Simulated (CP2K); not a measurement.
**C2H5F (SMILES CCF) at PM3**

Aim: the vertical electron affinity of C2H5F at PM3, from 2 runs. 

The calculation is run with CP2K 2026.2.

**What was measured.**

From NIST CCCBDB, for the gas: dipole moment 1.96 D.

The results are compared with them further down.

### Step 1. The molecule

C2H5F has 8 atoms, charge 0, and is taken as a singlet. SMILES: `CCF`. The shape is that of a PBE0-D4/def2-TZVP optimisation.

Bond lengths: C1–C2 1.504 Å, C2–F3 1.386 Å, C1–H4 1.093 Å, C1–H5 1.092 Å, C1–H6 1.091 Å, C2–H7 1.094 Å, C2–H8 1.094 Å. Some angles: C1–C2–F3 110.1°, C1–C2–H7 111.6°, C1–C2–H8 111.6°, F3–C2–H7 107.4°, F3–C2–H8 107.4°, C2–C1–H4 109.9°, C2–C1–H5 110.8°, C2–C1–H6 110.8°, H7–C2–H8 108.6°, H4–C1–H5 108.4°.

### Step 2. The energy at PM3

Input file run.inp:

```
&GLOBAL
  PROJECT_NAME run
  RUN_TYPE ENERGY
  PRINT_LEVEL MEDIUM
&END
&FORCE_EVAL
  METHOD QS
  &DFT
    &QS
      METHOD PM3
      EPS_DEFAULT 1.0E-10
      &SE
        &COULOMB
          CUTOFF [angstrom] 50
          RC_RANGE [angstrom] 0
        &END
        &EXCHANGE
          CUTOFF [angstrom] 50
          RC_RANGE [angstrom] 0
        &END
      &END
    &END
    &POISSON
      PERIODIC NONE
      POISSON_SOLVER ANALYTIC
    &END
    &SCF
      SCF_GUESS ATOMIC
      EPS_SCF 1.0E-06
      MAX_SCF 30
      &OT
        MINIMIZER DIIS
        PRECONDITIONER FULL_ALL
      &END
      &OUTER_SCF
        EPS_SCF 1.0E-06
        MAX_SCF 10
      &END
    &END
    &PRINT
      &MOMENTS
        PERIODIC F
        REFERENCE COM
        MAX_MOMENT 1
      &END
      &MO_CUBES
        NLUMO 1
        NHOMO -1
        WRITE_CUBE F
      &END
      &HIRSHFELD OFF
      &END
    &END
  &END
  &SUBSYS
    &CELL
      ABC 13.1 12.7 12.3
      PERIODIC NONE
    &END
    &COORD
      C     -0.431700     0.566900    -0.264600
      C      0.378400    -0.599100     0.230500
      F      1.663300    -0.186400     0.546500
      H     -1.443900     0.237400    -0.512600
      H      0.018600     0.998500    -1.160400
      H     -0.500300     1.343000     0.499800
      H      0.464000    -1.381500    -0.529800
      H     -0.056300    -1.036000     1.134800
    &END
    &TOPOLOGY
      &CENTER_COORDINATES
      &END
    &END
  &END
&END
```

Started as:

```sh
$ OMP_NUM_THREADS=1 cp2k.psmp -i run.inp > run.out 2>&1
```

Output:

```text
CP2K| version string:                                       CP2K version 2026.2
[...]
 GLOBAL| Method name                                                        CP2K
[...]
 GLOBAL| Run type                                                         ENERGY
[...]
                             - Atoms:                                          8
[...]
                             - Spherical basis functions:                     17
[...]
 Number of electrons:                                                         20
[...]
     1 OT DIIS     0.15E+00    0.0     0.35701598       -24.2491392306 -2.42E+01
[...]
     8 OT DIIS     0.15E+00    0.0     0.00000030       -27.7404872858 -2.15E-10
  *** SCF run converged in     8 steps ***
  Core-core repulsion energy [eV]:                           1052.65657467607525
  Core Hamiltonian energy [eV]:                             -1226.79272747594882
  Two-electron integral energy [eV]:                        -1161.44179020157594
  Electronic energy [eV]:                                   -1807.51362257673691
  Total energy [eV]:                                         -754.85704790066154
  Atomic reference energy [eV]:                               752.28052013721981
  Heat of formation [kcal/mol]:                               -59.41614643659348
[...]
 SE_DIPOLE| Moment [Debye]          1.55636992       0.36213201       0.41136731
 SE_DIPOLE| Derivative [a.u.]       0.00000000       0.00000000       0.00000000
 *** WARNING in qs_scf_post_se.F:140 :: Printing of MO cube files not ***
 *** implemented for Semi-Empirical method.                           ***
 ENERGY| Total FORCE_EVAL ( QS ) energy [hartree]            -27.740487285757307
[...]
```

Run time: 0.54 s. Hardware: 1 thread of Arm Neoverse V1, shared host.

### Step 3. The doublet anion at the same level

Input file qs.inp:

```
&GLOBAL
 PROJECT qs
 RUN_TYPE ENERGY
 PRINT_LEVEL MEDIUM
&END GLOBAL

&FORCE_EVAL
 METHOD QS
 &DFT
  CHARGE -1
  MULTIPLICITY 2
  UKS T
  &QS
   METHOD PM3
   EPS_DEFAULT 1.0E-10
   &SE
    &COULOMB
     CUTOFF [angstrom] 50
     RC_RANGE [angstrom] 0
    &END COULOMB
    &EXCHANGE
     CUTOFF [angstrom] 50
     RC_RANGE [angstrom] 0
    &END EXCHANGE
   &END SE
  &END QS
  &POISSON
   PERIODIC NONE
   POISSON_SOLVER ANALYTIC
  &END POISSON
  &SCF
   SCF_GUESS ATOMIC
   EPS_SCF 1.0E-06
   MAX_SCF 30
   &OT ON
    MINIMIZER DIIS
    PRECONDITIONER FULL_ALL
   &END OT
   &OUTER_SCF
    EPS_SCF 1.0E-06
    MAX_SCF 10
   &END OUTER_SCF
  &END SCF
  &PRINT
   &MOMENTS
    PERIODIC F
    REFERENCE COM
    MAX_MOMENT 1
   &END MOMENTS
   &MO_CUBES
    NLUMO 1
    NHOMO -1
    WRITE_CUBE F
   &END MO_CUBES
   &HIRSHFELD OFF
   &END HIRSHFELD
  &END PRINT
 &END DFT
 &SUBSYS
  &CELL
   ABC [angstrom] 13.1 12.7 12.3
   PERIODIC NONE
  &END CELL
  &COORD
   C     -0.431700     0.566900    -0.264600
   C      0.378400    -0.599100     0.230500
   F      1.663300    -0.186400     0.546500
   H     -1.443900     0.237400    -0.512600
   H      0.018600     0.998500    -1.160400
   H     -0.500300     1.343000     0.499800
   H      0.464000    -1.381500    -0.529800
   H     -0.056300    -1.036000     1.134800
  &END COORD
  &TOPOLOGY
   &CENTER_COORDINATES
   &END CENTER_COORDINATES
  &END TOPOLOGY
 &END SUBSYS
&END FORCE_EVAL
```

Started as:

```sh
$ OMP_NUM_THREADS=1 cp2k.psmp -i qs.inp -o qs.out
```

Output:

```text
CP2K| version string:                                       CP2K version 2026.2
[...]
 GLOBAL| Method name                                                        CP2K
[...]
 GLOBAL| Run type                                                         ENERGY
[...]
                             - Atoms:                                          8
[...]
                             - Spherical basis functions:                     17
[...]
 Number of electrons:                                                         11
[...]
     1 OT DIIS     0.15E+00    0.0     0.17067517       -24.3257045457 -2.43E+01
[...]
    24 OT DIIS     0.15E+00    0.0     0.00000098       -27.6455457212 -4.42E-10
  *** SCF run converged in    24 steps ***
  Core-core repulsion energy [eV]:                           1052.65657467607525
  Core Hamiltonian energy [eV]:                             -1264.16723960735180
  Two-electron integral energy [eV]:                        -1081.52578322403906
  Electronic energy [eV]:                                   -1804.93013121937133
  Total energy [eV]:                                         -752.27355654329619
  Atomic reference energy [eV]:                               752.28052013721981
  Heat of formation [kcal/mol]:                                 0.16058430348056
[...]
 SE_DIPOLE| Moment [Debye]          1.13041605      -0.86060142       0.53117527
 SE_DIPOLE| Derivative [a.u.]       0.00000000       0.00000000       0.00000000
 *** WARNING in qs_scf_post_se.F:140 :: Printing of MO cube files not ***
 *** implemented for Semi-Empirical method.                           ***
 ENERGY| Total FORCE_EVAL ( QS ) energy [hartree]            -27.645545721190651
[...]
```

Wall time 1.1 s (1 thread of Arm Neoverse V1, shared host).

### Step 4. Outcome

Level: PM3.

```
                                         quantity           value
                      singlet C2H5F: total energy    -27.74049 Eh
                     singlet C2H5F: dipole moment          1.65 D
                 singlet C2H5F: heat of formation  -59.4 kcal/mol
                      doublet anion: total energy    -27.64555 Eh
                 doublet anion: heat of formation    0.2 kcal/mol
vertical electron affinity (to the doublet anion)       -2.583 eV
```

**Reading.** The anion lies 2.58 eV (249 kJ/mol) above the neutral: the electron isn't bound at this level. Experiment gives 1.96 D for the dipole moment (NIST CCCBDB), so the computed value is 0.31 D (16 %) too low.
